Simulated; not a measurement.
## Property card for Fe

Fe:
```xyz
1
Lattice="-1.4332 1.4332 1.4332 1.4332 -1.4332 1.4332 1.4332 1.4332 -1.4332" Properties=species:S:1:pos:R:3 pbc="T T T"
Fe     0.0000     0.0000     0.0000
```
The run is spin-polarised; directions of the spins, atom by atom: ↑.

Space group Im-3m (No. 229), bcc (W type); conventional cell a = b = c = 2.866 Å, α = β = γ = 90.00°.

Method: plane-wave PAW r²SCAN. The cell and atoms are relaxed at this level. Other levels are named where they apply.

Cell and energy:

```
Property             Result
---------------  ----------
Volume per atom    11.78 Å³
Density          7.88 g/cm³
```

Electronic structure:

```
Item                                                                         Value
------------------------------------  --------------------------------------------
Electronic character                                             metallic (no gap)
Density of states at the Fermi level  0.73 states/eV per atom (mean over ±0.08 eV)
```

Magnetism:

```
Item                      Result
--------------  ----------------
Magnetic order     ferromagnetic
Net moment      2.65 μB per atom
```

Mechanics:

```
Quantity                                                                      Result
--------------------------------------------  --------------------------------------
Bulk modulus (Birch–Murnaghan fit)                                           176 GPa
Pressure derivative B′                                                           3.6
Elastic constants (relaxed ions, GPa)               C11 = 220, C12 = 150, C44 = 99.4
Mechanical stability                          stable (all eigenvalues of C positive)
Hill bulk and shear moduli                                          173 and 65.5 GPa
Young's modulus                                                              174 GPa
Poisson's ratio                                                                 0.33
Debye temperature from the elastic constants                                   423 K
```

Measured values beside these (the calculation is for a static lattice, so differences also hold thermal and zero-point effects unless the basis says static lattice):

```tsv
quantity	measured	r²SCAN	basis and source
a (Å)	2.853	2.866	static lattice; 0 K; static lattice: zero-point anharmonic expansion removed; as given in Daniel Mejia-Rodriguez, S. B. Trickey, Physical review. B. (2018), arXiv:1807.09216
B₀ (GPa)	174	176	static lattice; 0 K; corrected for temperature and zero-point phonon effects; as given in H. Levämäki, M. P. J. Punkkinen, K. Kokko et al., Physical Review B (2014), arXiv:1402.3671
C11 (GPa)	243	220	0 K or low temperature; 4 K; as given in Xianwei Sha, R. E. Cohen, Physical Review B (2006), arXiv:cond-mat/0612308
C12 (GPa)	138	150	0 K or low temperature; 4 K; as given in Xianwei Sha, R. E. Cohen, Physical Review B (2006), arXiv:cond-mat/0612308
C44 (GPa)	122	99.4	0 K or low temperature; 4 K; as given in Xianwei Sha, R. E. Cohen, Physical Review B (2006), arXiv:cond-mat/0612308
```

The cell was relaxed with r²SCAN under the symmetry of its start. Spin order of the final state: ferromagnetic, chosen from 2 collinear starts compared on coarse meshes (ties went to the first, and starts can fall back to one state), not a proven ground state. Textbook magnetic order: ferromagnetic. Other orbital occupations within this spin state were not tried. For itinerant 3d metals, meta-GGAs of the SCAN family and hybrids are commonly reported to give too large moments. As this level gives no gap, shear constants depend on the k-mesh and smearing (Fermi–Dirac, 0.1 eV here).

Potentials: the later of the program's two PAW sets.
